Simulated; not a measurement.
### Question
MgSiN$_{2}$ in space group Pna2_1 (No. 33; Mg on 4a, Si on 4a, N on 4a, N on 4a) is relaxed with PBE in a plane-wave PAW code. What lattice parameters of the conventional cell result?

### Answer
a = 5.312 Å, b = 6.500 Å, c = 5.030 Å.

### Question
Give the free coordinates with the occupied sites.

### Answer
In one choice of origin and axes:

```
atom  site  symmetry       x       y       z
----  ----  --------  ------  ------  ------
Mg      4a         1  0.4151  0.1228  0.4886
Si      4a         1  0.0699  0.1254  0.0001
N       4a         1  0.1096  0.6556  0.4106
N       4a         1  0.0483  0.0954  0.3468
```

### Question
Is it a metal or does it have a gap at this level?

### Answer
A gap of 3.97 eV, indirect.

Measured, for comparison: gap (eV) 5.60 [soft X-ray absorption and emission; room temperature; as given in Dangqi Fang, Journal of Applied Physics (2021), arXiv:2108.07545] against 3.97. The calculation is for a static lattice.

The cell was relaxed with PBE under the symmetry of its start.

Potentials: the earlier of the program's two PAW sets.
